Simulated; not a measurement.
Task: Ir (fcc (Cu type), Fm-3m) is relaxed with the unnamed program at the r²SCAN+D4 level (PAW). What lattice parameters of the conventional cell result?

Result: a = 3.835 Å.

Measured, for comparison: a (Å) 3.831 [static lattice; 0 K; as given in Daniel Mejia-Rodriguez, S. B. Trickey, Physical review. B. (2018), arXiv:1807.09216] against 3.835. The calculation is for a static lattice.

Symmetry was held in the r²SCAN+D4 relaxation. The run is not spin-polarised. The pairwise dispersion correction was not fitted to metals. Spin–orbit coupling is left out wherever it is not named.

Potentials: the later of the program's two PAW sets.
